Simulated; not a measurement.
# BSiP (triplet): wB97M-V, HSE06, B2PLYP, RPA-PBE over vertical spin and charge gaps and displaced geometries, cc-pVDZ, part 2 of 3

Gaussian basis; cc-pVDZ, all electrons in the functionals, frozen cores in the correlation of double hybrids and RPA. The steps go on from the part before.

**8. wB97M-V, displaced geometry v2**

The input, in.yaml:

```yaml
crystal:
  periodic: [false, false, false]
  atoms:
    - {symbol: B, position_ang: [0.108564, -1.331002, 0.181936]}
    - {symbol: P, position_ang: [-0.056310, 0.308557, 0.984445]}
    - {symbol: Si, position_ang: [0.020311, 0.172056, -1.155716]}
basis:
  gaussian: {orbitals: cc-pVDZ}
magnetization: {spin_polarized: true, initial_magnetization: 2}
hamiltonian: {xc: {name: wB97M-V}}
output: {orbitals: {seedname: orbitals}}
```

Started as:

```bash
> dft run in.yaml --threads 1 --pin off --events-out ev --progress --plain --max-ram 2393MiB
```

Log, cut to the lines that bear on the results:

```text
Functional definition: wB97M-V
  name "wB97M-V"
  cite "Mardirossian & Head-Gordon, J. Chem. Phys. 144, 214110 (2016) doi:10.1063/1.4952647"
  cite "Becke, J. Chem. Phys. 107, 8554 (1997) doi:10.1063/1.475007"
  cite "Vydrov & Van Voorhis, J. Chem. Phys. 133, 244103 (2010) doi:10.1063/1.3521275"
  # Of w^i u^j: cxij and so on, Table III.
[...]
  gx(w, u) = 1 - cx + cx01*u + cx10*w
[...]
510 factors; integrals over basis functions are off by at most 8.8e-4 eV
161 factors; integrals over basis functions are off by at most 4.2e-6 eV
[...]
mean field -17837.49540308 eV, -655.5158653746 hartree, gradient 6.1e-5 eV, S^2 2.010951; 2 other end points of the search recorded, 0 dependent functions left out
reference -17837.49543336 eV, -655.5158664875 hartree; 18, 16 occupied and 32, 34 virtual orbitals, 510 factors
Total energy: -17837.49543336 eV, -655.5158664875 hartree
```

It took 11 s on 1 thread of Arm Neoverse V1, shared host.

From the report: ⟨S²⟩ of the determinant 2.011 (pure triplet: 2.00).

From charge 0, triplet: +0.1 kJ/mol.

**9. HSE06, charge 0, triplet**

The input, in.yaml:

```yaml
crystal:
  periodic: [false, false, false]
  atoms:
    - {symbol: B, position_ang: [0.000000, -1.336957, 0.188448]}
    - {symbol: P, position_ang: [0.000000, 0.294228, 0.979363]}
    - {symbol: Si, position_ang: [0.000000, 0.190151, -1.152618]}
basis:
  gaussian: {orbitals: cc-pVDZ}
magnetization: {spin_polarized: true, initial_magnetization: 2}
hamiltonian: {xc: {name: HSE06}}
```

Same command.

Log, cut to the lines that bear on the results:

```text
Functional definition: HSE06
  name "HSE06"
  cite "Heyd, Scuseria & Ernzerhof, J. Chem. Phys. 118, 8207 (2003) doi:10.1063/1.1564060"
  cite "Krukau, Vydrov, Izmaylov & Scuseria, J. Chem. Phys. 125, 224106 (2006) doi:10.1063/1.2404663"
  cite "Heyd & Scuseria, J. Chem. Phys. 120, 7274 (2004) doi:10.1063/1.1668634"
  cite "Ernzerhof & Perdew, J. Chem. Phys. 109, 3313 (1998) doi:10.1063/1.476928"
[...]
510 factors; integrals over basis functions are off by at most 8.6e-4 eV
52 factors; integrals over basis functions are off by at most 4.4e-7 eV
[...]
mean field -17830.74475635 eV, -655.2677836831 hartree, gradient 2.3e-5 eV, S^2 2.013519; 2 other end points of the search recorded, 0 dependent functions left out
reference -17830.74478406 eV, -655.2677847012 hartree; 18, 16 occupied and 32, 34 virtual orbitals, 510 factors
Total energy: -17830.74478406 eV, -655.2677847012 hartree
```

It took 2.5 s on 1 thread of Arm Neoverse V1, shared host.

From the report: ⟨S²⟩ of the determinant 2.014 (pure triplet: 2.00).

**10. HSE06, charge 0, singlet**

in.yaml: that of step 9 with these lines changed.

```diff
@@ -8,3 +8,3 @@
   gaussian: {orbitals: cc-pVDZ}
-magnetization: {spin_polarized: true, initial_magnetization: 2}
+magnetization: {spin_polarized: true, initial_magnetization: 0}
 hamiltonian: {xc: {name: HSE06}}
```

Launched as before.

Log, cut to the lines that bear on the results:

```text
Functional definition: HSE06
  name "HSE06"
  cite "Heyd, Scuseria & Ernzerhof, J. Chem. Phys. 118, 8207 (2003) doi:10.1063/1.1564060"
  cite "Krukau, Vydrov, Izmaylov & Scuseria, J. Chem. Phys. 125, 224106 (2006) doi:10.1063/1.2404663"
  cite "Heyd & Scuseria, J. Chem. Phys. 120, 7274 (2004) doi:10.1063/1.1668634"
  cite "Ernzerhof & Perdew, J. Chem. Phys. 109, 3313 (1998) doi:10.1063/1.476928"
[...]
510 factors; integrals over basis functions are off by at most 8.6e-4 eV
52 factors; integrals over basis functions are off by at most 4.4e-7 eV
[...]
mean field -17830.88315676 eV, -655.2728698042 hartree, gradient 1.9e-5 eV, S^2 0.613028; 7 other end points of the search recorded, 0 dependent functions left out
reference -17830.88318478 eV, -655.2728708341 hartree; 17, 17 occupied and 33, 33 virtual orbitals, 510 factors
Total energy: -17830.88318478 eV, -655.2728708341 hartree
```

Run time: 7.5 s. Hardware: 1 thread of Arm Neoverse V1, shared host.

From the report: ⟨S²⟩ of the determinant 0.613 (pure singlet: 0.00). The determinant of HSE06 (⟨S²⟩ 0.61) is far from a pure spin state, so its energy mixes those of several spin states; that is harmless only where they are near-degenerate.

From charge 0, triplet: -13.4 kJ/mol.

**11. HSE06, charge 1, quartet**

in.yaml: that of step 10 with these lines changed.

```diff
@@ -8,3 +8,4 @@
   gaussian: {orbitals: cc-pVDZ}
-magnetization: {spin_polarized: true, initial_magnetization: 0}
+total_charge: 1
+magnetization: {spin_polarized: true, initial_magnetization: 3}
 hamiltonian: {xc: {name: HSE06}}
```

The command is unchanged.

Log, cut to the lines that bear on the results:

```text
Functional definition: HSE06
  name "HSE06"
  cite "Heyd, Scuseria & Ernzerhof, J. Chem. Phys. 118, 8207 (2003) doi:10.1063/1.1564060"
  cite "Krukau, Vydrov, Izmaylov & Scuseria, J. Chem. Phys. 125, 224106 (2006) doi:10.1063/1.2404663"
  cite "Heyd & Scuseria, J. Chem. Phys. 120, 7274 (2004) doi:10.1063/1.1668634"
  cite "Ernzerhof & Perdew, J. Chem. Phys. 109, 3313 (1998) doi:10.1063/1.476928"
[...]
510 factors; integrals over basis functions are off by at most 8.6e-4 eV
52 factors; integrals over basis functions are off by at most 4.4e-7 eV
[...]
mean field -17821.41450697 eV, -654.9249033425 hartree, gradient 1.2e-5 eV, S^2 3.763134; 1 other end points of the search recorded, 0 dependent functions left out
reference -17821.41453672 eV, -654.9249044359 hartree; 18, 15 occupied and 32, 35 virtual orbitals, 510 factors
Total energy: -17821.41453672 eV, -654.9249044359 hartree
```

It took 2.5 s on 1 thread of Arm Neoverse V1, shared host.

From the report: ⟨S²⟩ of the determinant 3.763 (pure quartet: 3.75).

From charge 0, triplet: +900.2 kJ/mol.

**12. HSE06, displaced geometry v1**

The input, in.yaml:

```yaml
crystal:
  periodic: [false, false, false]
  atoms:
    - {symbol: B, position_ang: [-0.018576, -1.347153, 0.215004]}
    - {symbol: P, position_ang: [-0.019409, 0.267890, 0.994766]}
    - {symbol: Si, position_ang: [0.028555, 0.223123, -1.179828]}
basis:
  gaussian: {orbitals: cc-pVDZ}
magnetization: {spin_polarized: true, initial_magnetization: 2}
hamiltonian: {xc: {name: HSE06}}
```

Same command.

Log, cut to the lines that bear on the results:

```text
Functional definition: HSE06
  name "HSE06"
  cite "Heyd, Scuseria & Ernzerhof, J. Chem. Phys. 118, 8207 (2003) doi:10.1063/1.1564060"
  cite "Krukau, Vydrov, Izmaylov & Scuseria, J. Chem. Phys. 125, 224106 (2006) doi:10.1063/1.2404663"
  cite "Heyd & Scuseria, J. Chem. Phys. 120, 7274 (2004) doi:10.1063/1.1668634"
  cite "Ernzerhof & Perdew, J. Chem. Phys. 109, 3313 (1998) doi:10.1063/1.476928"
[...]
510 factors; integrals over basis functions are off by at most 9.0e-4 eV
52 factors; integrals over basis functions are off by at most 4.4e-7 eV
[...]
mean field -17830.74299078 eV, -655.2677187996 hartree, gradient 2.0e-5 eV, S^2 2.013284; 0 other end points of the search recorded, 0 dependent functions left out
reference -17830.74301862 eV, -655.2677198226 hartree; 18, 16 occupied and 32, 34 virtual orbitals, 510 factors
Total energy: -17830.74301862 eV, -655.2677198226 hartree
```

Wall time 2.2 s (1 thread of Arm Neoverse V1, shared host).

From the report: ⟨S²⟩ of the determinant 2.013 (pure triplet: 2.00).

From charge 0, triplet: +0.2 kJ/mol.

**13. B2PLYP, charge 0, triplet**

The input, in.yaml:

```yaml
crystal:
  periodic: [false, false, false]
  atoms:
    - {symbol: B, position_ang: [0.000000, -1.336957, 0.188448]}
    - {symbol: P, position_ang: [0.000000, 0.294228, 0.979363]}
    - {symbol: Si, position_ang: [0.000000, 0.190151, -1.152618]}
basis:
  gaussian: {orbitals: cc-pVDZ}
magnetization: {spin_polarized: true, initial_magnetization: 2}
hamiltonian: {xc: {name: B2PLYP}}
correlation: {electrons: outside_noble_gas}
```

Same command.

Log, cut to the lines that bear on the results:

```text
Functional definition: B2PLYP
  name "B2PLYP"
  cite "Grimme, J. Chem. Phys. 124, 034108 (2006) doi:10.1063/1.2148954"
  cite "Becke, Phys. Rev. A 38, 3098 (1988) doi:10.1103/PhysRevA.38.3098"
  cite "Lee, Yang & Parr, Phys. Rev. B 37, 785 (1988) doi:10.1103/PhysRevB.37.785"
[...]
510 factors; integrals over basis functions are off by at most 8.6e-4 eV
[...]
mean field -17828.66959345 eV, -655.1915228528 hartree, gradient 5.2e-6 eV, S^2 2.019636; 2 other end points of the search recorded, 0 dependent functions left out
11 core orbitals not correlated: weight in the atoms' cores, before any rotation towards them, 1.000 or more for the frozen orbitals, at most 0.000 for the correlated occupied ones
reference -17828.66971729 eV, -655.1915274040 hartree; 7, 5 occupied and 32, 34 virtual orbitals, 510 factors
second order -8.81162643 eV of doubles, -0.00000000 eV of singles
Total energy: -17831.04885643 eV, -655.2789591547 hartree
```

Wall time 3.1 s (1 thread of Arm Neoverse V1, shared host).

From the report: ⟨S²⟩ of the determinant 2.020 (pure triplet: 2.00).

**14. B2PLYP, charge 0, singlet**

in.yaml: that of step 13 with these lines changed.

```diff
@@ -8,3 +8,3 @@
   gaussian: {orbitals: cc-pVDZ}
-magnetization: {spin_polarized: true, initial_magnetization: 2}
+magnetization: {spin_polarized: true, initial_magnetization: 0}
 hamiltonian: {xc: {name: B2PLYP}}
```

Same command.

Log, cut to the lines that bear on the results:

```text
Functional definition: B2PLYP
  name "B2PLYP"
  cite "Grimme, J. Chem. Phys. 124, 034108 (2006) doi:10.1063/1.2148954"
  cite "Becke, Phys. Rev. A 38, 3098 (1988) doi:10.1103/PhysRevA.38.3098"
  cite "Lee, Yang & Parr, Phys. Rev. B 37, 785 (1988) doi:10.1103/PhysRevB.37.785"
[...]
510 factors; integrals over basis functions are off by at most 8.6e-4 eV
[...]
mean field -17828.80302973 eV, -655.1964265458 hartree, gradient 3.8e-6 eV, S^2 0.673179; 9 other end points of the search recorded, 0 dependent functions left out
11 core orbitals not correlated: weight in the atoms' cores, before any rotation towards them, 1.000 or more for the frozen orbitals, at most 0.000 for the correlated occupied ones
reference -17828.80315666 eV, -655.1964312106 hartree; 6, 6 occupied and 33, 33 virtual orbitals, 510 factors
second order -8.95080499 eV of doubles, -0.00000000 eV of singles
Total energy: -17831.21987401 eV, -655.2852439349 hartree
```

Run time: 10 s. Hardware: 1 thread of Arm Neoverse V1, shared host.

From the report: ⟨S²⟩ of the determinant 0.673 (pure singlet: 0.00). The determinant of B2PLYP (⟨S²⟩ 0.67) is far from a pure spin state, so its energy mixes those of several spin states; that is harmless only where they are near-degenerate.

From charge 0, triplet: -16.5 kJ/mol.

**15. B2PLYP, charge 0, quintet**

in.yaml: that of step 14 with these lines changed.

```diff
@@ -8,3 +8,3 @@
   gaussian: {orbitals: cc-pVDZ}
-magnetization: {spin_polarized: true, initial_magnetization: 0}
+magnetization: {spin_polarized: true, initial_magnetization: 4}
 hamiltonian: {xc: {name: B2PLYP}}
```

The command is unchanged.

Log, cut to the lines that bear on the results:

```text
Functional definition: B2PLYP
  name "B2PLYP"
  cite "Grimme, J. Chem. Phys. 124, 034108 (2006) doi:10.1063/1.2148954"
  cite "Becke, Phys. Rev. A 38, 3098 (1988) doi:10.1103/PhysRevA.38.3098"
  cite "Lee, Yang & Parr, Phys. Rev. B 37, 785 (1988) doi:10.1103/PhysRevB.37.785"
[...]
510 factors; integrals over basis functions are off by at most 8.6e-4 eV
[...]
mean field -17826.12019158 eV, -655.0978340624 hartree, gradient 7.9e-6 eV, S^2 6.022702; 4 other end points of the search recorded, 0 dependent functions left out
11 core orbitals not correlated: weight in the atoms' cores, before any rotation towards them, 1.000 or more for the frozen orbitals, at most 0.000 for the correlated occupied ones
reference -17826.12031064 eV, -655.0978384378 hartree; 8, 4 occupied and 31, 35 virtual orbitals, 510 factors
second order -8.18747443 eV of doubles, -0.00000000 eV of singles
Total energy: -17828.33092874 eV, -655.1790771545 hartree
```

It took 4 s on 1 thread of Arm Neoverse V1, shared host.

From the report: ⟨S²⟩ of the determinant 6.023 (pure quintet: 6.00).

From charge 0, triplet: +262.2 kJ/mol.

**16. B2PLYP, charge 1, doublet**

in.yaml: that of step 15 with these lines changed.

```diff
@@ -8,3 +8,4 @@
   gaussian: {orbitals: cc-pVDZ}
-magnetization: {spin_polarized: true, initial_magnetization: 4}
+total_charge: 1
+magnetization: {spin_polarized: true, initial_magnetization: 1}
 hamiltonian: {xc: {name: B2PLYP}}
```

The command is unchanged.

Log, cut to the lines that bear on the results:

```text
Functional definition: B2PLYP
  name "B2PLYP"
  cite "Grimme, J. Chem. Phys. 124, 034108 (2006) doi:10.1063/1.2148954"
  cite "Becke, Phys. Rev. A 38, 3098 (1988) doi:10.1103/PhysRevA.38.3098"
  cite "Lee, Yang & Parr, Phys. Rev. B 37, 785 (1988) doi:10.1103/PhysRevB.37.785"
[...]
510 factors; integrals over basis functions are off by at most 8.6e-4 eV
[...]
mean field -17820.53175907 eV, -654.8924629554 hartree, gradient 4.8e-6 eV, S^2 1.059030; 8 other end points of the search recorded, 0 dependent functions left out
11 core orbitals not correlated: weight in the atoms' cores, before any rotation towards them, 1.000 or more for the frozen orbitals, at most 0.000 for the correlated occupied ones
reference -17820.53188037 eV, -654.8924674134 hartree; 6, 5 occupied and 33, 34 virtual orbitals, 510 factors
second order -8.56505664 eV of doubles, -0.00000000 eV of singles
Total energy: -17822.84444567 eV, -654.9774526203 hartree
```

Run time: 9.5 s. Hardware: 1 thread of Arm Neoverse V1, shared host.

From the report: ⟨S²⟩ of the determinant 1.059 (pure doublet: 0.75).

From charge 0, triplet: +791.6 kJ/mol.

**17. B2PLYP, charge 1, quartet**

in.yaml: that of step 16 with these lines changed.

```diff
@@ -9,3 +9,3 @@
 total_charge: 1
-magnetization: {spin_polarized: true, initial_magnetization: 1}
+magnetization: {spin_polarized: true, initial_magnetization: 3}
 hamiltonian: {xc: {name: B2PLYP}}
```

The command is unchanged.

Log, cut to the lines that bear on the results:

```text
Functional definition: B2PLYP
  name "B2PLYP"
  cite "Grimme, J. Chem. Phys. 124, 034108 (2006) doi:10.1063/1.2148954"
  cite "Becke, Phys. Rev. A 38, 3098 (1988) doi:10.1103/PhysRevA.38.3098"
  cite "Lee, Yang & Parr, Phys. Rev. B 37, 785 (1988) doi:10.1103/PhysRevB.37.785"
[...]
510 factors; integrals over basis functions are off by at most 8.6e-4 eV
[...]
mean field -17819.68828899 eV, -654.8614660020 hartree, gradient 2.8e-6 eV, S^2 3.768257; 2 other end points of the search recorded, 0 dependent functions left out
11 core orbitals not correlated: weight in the atoms' cores, before any rotation towards them, 1.000 or more for the frozen orbitals, at most 0.000 for the correlated occupied ones
reference -17819.68841167 eV, -654.8614705103 hartree; 7, 4 occupied and 32, 35 virtual orbitals, 510 factors
second order -7.91248997 eV of doubles, -0.00000000 eV of singles
Total energy: -17821.82478396 eV, -654.9399807439 hartree
```

Wall time 3.9 s (1 thread of Arm Neoverse V1, shared host).

From the report: ⟨S²⟩ of the determinant 3.768 (pure quartet: 3.75).

From charge 0, triplet: +890.0 kJ/mol.

[end of part 2 of 3]
